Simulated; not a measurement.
# C3H3F3: Born-Oppenheimer dynamics

What does C3H3F3 do in its first 30 fs with a Langevin thermostat, with the temperature set to 300 K?

Computed with an electronic-structure code, Gaussian basis. Level: PBE/6-31G*.

### 1 Structure used throughout

The structure was relaxed beforehand with PBE0-D4 in a triple-zeta def2 set.

SMILES `FC1CC1(F)F`, 9 atoms, charge 0, spin multiplicity 1.

Atoms are counted from 1 here; the program's logs count them from 0.

Bond lengths: F1–C2 1.352 Å, C2–C3 1.519 Å, C2–C4 1.477 Å, C2–H7 1.085 Å, C3–C4 1.480 Å, C3–H8 1.083 Å, C3–H9 1.082 Å, C4–F5 1.334 Å, C4–F6 1.341 Å. Angles: F1–C2–C3 117.9°, F1–C2–C4 118.7°, F1–C2–H7 113.2°, C3–C2–C4 59.2°, C3–C2–H7 118.9°, C4–C2–H7 118.8°, C2–C3–C4 59.0°, C2–C3–H8 115.8°, C2–C3–H9 118.2°, C4–C3–H8 115.6°, C4–C3–H9 119.4°, H8–C3–H9 116.5°, C2–C4–C3 61.8°, C2–C4–F5 119.5°, C2–C4–F6 119.0°, C3–C4–F5 119.2°, C3–C4–F6 119.7°, F5–C4–F6 110.4°.

### 2 Dynamics

in.yaml reads:

```yaml
crystal:
  periodic: [false, false, false]
  atoms:
    - {symbol: F, position_ang: [-1.468405, -0.884079, 0.910534]}
    - {symbol: C, position_ang: [-0.385813, -0.087169, 0.764667]}
    - {symbol: C, position_ang: [0.712329, -0.545730, -0.179153]}
    - {symbol: C, position_ang: [-0.171096, 0.588366, -0.531532]}
    - {symbol: F, position_ang: [-1.067688, 0.435871, -1.507796]}
    - {symbol: F, position_ang: [0.319425, 1.835929, -0.539762]}
    - {symbol: H, position_ang: [-0.111433, 0.432558, 1.676291]}
    - {symbol: H, position_ang: [0.521310, -1.470128, -0.710838]}
    - {symbol: H, position_ang: [1.739972, -0.351919, 0.100291]}
basis:
  gaussian: {orbitals: "6-31G*"}
hamiltonian: {xc: {name: PBE}}
md: {timestep: 1 fs, n_steps: 30, ensemble: nvt_langevin, temperature: 300, initial_velocities: maxwell_boltzmann, friction: 0.01, seed: 797}
```

Started as:

```sh
$ dft run in.yaml --threads 4 --pin off --events-out ev --progress --plain --max-ram 10444MiB
```

Output:

```text
Functional definition: PBE
  name "PBE"
  cite "Perdew, Burke & Ernzerhof, Phys. Rev. Lett. 77, 3865 (1996) doi:10.1103/PhysRevLett.77.3865"
  parent pbe
  parameter kappa = 0.804
  parameter beta = 0.06672455060314922
  exchange = pbe_x(kappa = kappa, mu = beta*pi^2/3)
  correlation = pbe_c(beta = beta)
1005 factors; their error is unknown
mean field evaluation 1: about -11292.5178 eV, gradient 4.7e1 eV
mean field evaluation 2: about -11289.7253 eV, gradient 5.7e1 eV
mean field evaluation 4: about -11296.9983 eV, gradient 2.5e0 eV
mean field evaluation 8: about -11296.9026 eV, gradient 4.9e-1 eV
mean field evaluation 16: about -11296.9031 eV, gradient 9.6e-5 eV
mean field -11296.90310630 eV, -415.1535318405 hartree, gradient 7.1e-6 eV, S^2 0.000000; 0 other end points of the search recorded, 0 dependent functions left out
the calculation of the forces begins
reference -11296.90312177 eV, -415.1535324090 hartree; 24, 24 occupied and 72, 72 virtual orbitals, 1005 factors
md step     0: t =     0.00 fs  T =   266.7 K  F+E_penalty+E_count = -11296.90310630 eV  E_kin = 0.310224 eV  (29 SCF iters)
these checks for a lower state are left out or cut short: starts, cluster_reference, orbital_swaps, neighbouring_geometries, increment
1005 factors; their error is unknown
mean field -11296.87600149 eV, -415.1525357573 hartree, gradient 1.5e-5 eV, S^2 0.000000; 0 other end points of the search recorded, 0 dependent functions left out
the calculation of the forces begins
reference -11296.87601690 eV, -415.1525363236 hartree; 24, 24 occupied and 72, 72 virtual orbitals, 1005 factors
md step     1: t =     1.00 fs  T =   225.4 K  F+E_penalty+E_count = -11296.87600149 eV  E_kin = 0.262268 eV  (30 SCF iters)
these checks for a lower state are left out or cut short: starts, cluster_reference, orbital_swaps, neighbouring_geometries, increment
1005 factors; their error is unknown
mean field evaluation 32: about -11296.8142 eV, gradient 1.5e-5 eV
mean field -11296.81416566 eV, -415.1502633322 hartree, gradient 1.5e-5 eV, S^2 0.000000; 0 other end points of the search recorded, 0 dependent functions left out
the calculation of the forces begins
reference -11296.81418107 eV, -415.1502638988 hartree; 24, 24 occupied and 72, 72 virtual orbitals, 1005 factors
md step     2: t =     2.00 fs  T =   189.4 K  F+E_penalty+E_count = -11296.81416566 eV  E_kin = 0.220380 eV  (29 SCF iters)
[... from here on, the SCF cycles and remarks between the steps are left out ...]
md step     3: t =     3.00 fs  T =   158.1 K  F+E_penalty+E_count = -11296.77890837 eV  E_kin = 0.183917 eV  (30 SCF iters)
md step     4: t =     4.00 fs  T =   169.8 K  F+E_penalty+E_count = -11296.79305228 eV  E_kin = 0.197484 eV  (30 SCF iters)
md step     5: t =     5.00 fs  T =   178.8 K  F+E_penalty+E_count = -11296.82614893 eV  E_kin = 0.208015 eV  (30 SCF iters)
md step     6: t =     6.00 fs  T =   201.5 K  F+E_penalty+E_count = -11296.84136845 eV  E_kin = 0.234363 eV  (29 SCF iters)
md step     7: t =     7.00 fs  T =   170.5 K  F+E_penalty+E_count = -11296.81570527 eV  E_kin = 0.198383 eV  (30 SCF iters)
md step     8: t =     8.00 fs  T =   131.3 K  F+E_penalty+E_count = -11296.77021930 eV  E_kin = 0.152788 eV  (30 SCF iters)
md step     9: t =     9.00 fs  T =   133.9 K  F+E_penalty+E_count = -11296.76958178 eV  E_kin = 0.155807 eV  (31 SCF iters)
md step    10: t =    10.00 fs  T =   154.8 K  F+E_penalty+E_count = -11296.81886102 eV  E_kin = 0.180060 eV  (30 SCF iters)
md step    11: t =    11.00 fs  T =   184.6 K  F+E_penalty+E_count = -11296.85474881 eV  E_kin = 0.214780 eV  (29 SCF iters)
md step    12: t =    12.00 fs  T =   178.0 K  F+E_penalty+E_count = -11296.84937540 eV  E_kin = 0.207028 eV  (30 SCF iters)
md step    13: t =    13.00 fs  T =   169.0 K  F+E_penalty+E_count = -11296.82449563 eV  E_kin = 0.196636 eV  (30 SCF iters)
md step    14: t =    14.00 fs  T =   165.8 K  F+E_penalty+E_count = -11296.80205286 eV  E_kin = 0.192844 eV  (29 SCF iters)
md step    15: t =    15.00 fs  T =   181.9 K  F+E_penalty+E_count = -11296.79674614 eV  E_kin = 0.211604 eV  (29 SCF iters)
md step    16: t =    16.00 fs  T =   209.2 K  F+E_penalty+E_count = -11296.81164997 eV  E_kin = 0.243392 eV  (29 SCF iters)
md step    17: t =    17.00 fs  T =   212.6 K  F+E_penalty+E_count = -11296.82097001 eV  E_kin = 0.247332 eV  (30 SCF iters)
md step    18: t =    18.00 fs  T =   191.2 K  F+E_penalty+E_count = -11296.79718171 eV  E_kin = 0.222419 eV  (30 SCF iters)
md step    19: t =    19.00 fs  T =   159.6 K  F+E_penalty+E_count = -11296.75800717 eV  E_kin = 0.185705 eV  (48 SCF iters)
md step    20: t =    20.00 fs  T =   147.4 K  F+E_penalty+E_count = -11296.75360696 eV  E_kin = 0.171456 eV  (30 SCF iters)
md step    21: t =    21.00 fs  T =   170.8 K  F+E_penalty+E_count = -11296.77760353 eV  E_kin = 0.198751 eV  (29 SCF iters)
md step    22: t =    22.00 fs  T =   184.2 K  F+E_penalty+E_count = -11296.78519383 eV  E_kin = 0.214263 eV  (30 SCF iters)
md step    23: t =    23.00 fs  T =   179.0 K  F+E_penalty+E_count = -11296.76602810 eV  E_kin = 0.208212 eV  (29 SCF iters)
md step    24: t =    24.00 fs  T =   180.3 K  F+E_penalty+E_count = -11296.74619335 eV  E_kin = 0.209783 eV  (29 SCF iters)
md step    25: t =    25.00 fs  T =   183.6 K  F+E_penalty+E_count = -11296.74896041 eV  E_kin = 0.213593 eV  (29 SCF iters)
md step    26: t =    26.00 fs  T =   214.4 K  F+E_penalty+E_count = -11296.77517260 eV  E_kin = 0.249367 eV  (29 SCF iters)
md step    27: t =    27.00 fs  T =   239.5 K  F+E_penalty+E_count = -11296.80546237 eV  E_kin = 0.278589 eV  (29 SCF iters)
md step    28: t =    28.00 fs  T =   232.1 K  F+E_penalty+E_count = -11296.81357411 eV  E_kin = 0.270063 eV  (29 SCF iters)
md step    29: t =    29.00 fs  T =   193.7 K  F+E_penalty+E_count = -11296.78858096 eV  E_kin = 0.225354 eV  (29 SCF iters)
these checks for a lower state are left out or cut short: starts, cluster_reference, orbital_swaps, neighbouring_geometries, increment
1005 factors; their error is unknown
mean field -11296.76749004 eV, -415.1485480349 hartree, gradient 1.5e-5 eV, S^2 0.000000; 0 other end points of the search recorded, 0 dependent functions left out
the calculation of the forces begins
reference -11296.76750562 eV, -415.1485486074 hartree; 24, 24 occupied and 72, 72 virtual orbitals, 1005 factors
1005 factors; their error is unknown
mean field evaluation 256: about -11296.8689 eV, gradient 4.8e-1 eV
mean field -11296.76749004 eV, -415.1485480349 hartree, gradient 1.5e-5 eV, S^2 0.000000; 1 other end points of the search recorded, 0 dependent functions left out
the calculation of the forces begins
reference -11296.76750562 eV, -415.1485486074 hartree; 24, 24 occupied and 72, 72 virtual orbitals, 1005 factors
md step    30: t =    30.00 fs  T =   175.3 K  F+E_penalty+E_count = -11296.76749004 eV  E_kin = 0.203878 eV  (49 SCF iters)
Total energy: -11296.76750562 eV, -415.1485486074 hartree
Atom 0 at    -1.425586    -0.845946     1.025012 Å, force    -0.071050     0.188993     0.011470 eV/Å
Atom 1 at    -0.340817    -0.055910     0.754789 Å, force    -0.047151     1.609390     0.637938 eV/Å
Atom 2 at     0.669567    -0.597349    -0.202328 Å, force     0.631188     2.418243     0.062418 eV/Å
Atom 3 at    -0.151613     0.640973    -0.590650 Å, force    -0.084314    -1.519967     0.515776 eV/Å
Atom 4 at    -1.064733     0.541789    -1.586159 Å, force    -0.069741    -0.044977     0.036267 eV/Å
Atom 5 at     0.447517     1.846964    -0.606654 Å, force     0.144549     0.318194     0.116817 eV/Å
Atom 6 at     0.002839     0.594468     1.610437 Å, force    -0.310747    -0.792312    -0.419918 eV/Å
Atom 7 at     0.314544    -1.448386    -0.684049 Å, force    -0.358848    -1.886042    -1.056098 eV/Å
Atom 8 at     1.737327    -0.456645    -0.035621 Å, force     0.166113    -0.291521     0.095329 eV/Å
Dipole moment:     0.298412    -0.098460     0.132998 e Å
```

Run time: 34 s. Hardware: 4 threads of Intel Xeon Platinum 8375C at 2.90GHz, shared host.

### 3 Frames and traces

One row in 2; energies are counted from the first frame:

```
time (fs)  T (K)  potential (meV)  C3–H8 (Å)
      0.0    267              0.0      1.083
      2.0    189             88.9      1.164
      4.0    170            110.1      1.176
      6.0    201             61.7      1.106
      8.0    131            132.9      1.035
     10.0    155             84.2      1.049
     12.0    178             53.7      1.122
     14.0    166            101.1      1.167
     16.0    209             91.5      1.138
     18.0    191            105.9      1.069
     20.0    147            149.5      1.045
     22.0    184            117.9      1.097
     24.0    180            156.9      1.152
     26.0    214            127.9      1.146
     28.0    232             89.5      1.084
     30.0    175            135.6      1.040
```

Positions (Å) and forces (eV/Å) at 30.0 fs:

```xyz
9

F    -1.426   -0.846    1.025   -0.071    0.189    0.011
C    -0.341   -0.056    0.755   -0.047    1.609    0.638
C     0.670   -0.597   -0.202    0.631    2.418    0.062
C    -0.152    0.641   -0.591   -0.084   -1.520    0.516
F    -1.065    0.542   -1.586   -0.070   -0.045    0.036
F     0.448    1.847   -0.607    0.145    0.318    0.117
H     0.003    0.594    1.610   -0.311   -0.792   -0.420
H     0.315   -1.448   -0.684   -0.359   -1.886   -1.056
H     1.737   -0.457   -0.036    0.166   -0.292    0.095
```

### 4 Outcome

| quantity | value |
| --- | --- |
| length | 30 steps of 1.0 fs |
| temperature, first and last frame | 267, 175 K |
| temperature, second half | mean 191 K, from 147 to 239 K |
| swing of the potential | 157 meV |
| range of C3–H8 | 1.029 to 1.182 Å |

What this shows: From 267 K at the start the temperature swings between 131 and 267 K: with 9 atoms it has no steady value yet; energy flows between kinetic and potential parts, and any thermostat adds or takes heat. The first value differs from the one set because the log counts other degrees of freedom than the draw of velocities did. C3–H8 swings most, by 0.15 Å; no bond breaks. A run of 30 fs gives no averages.
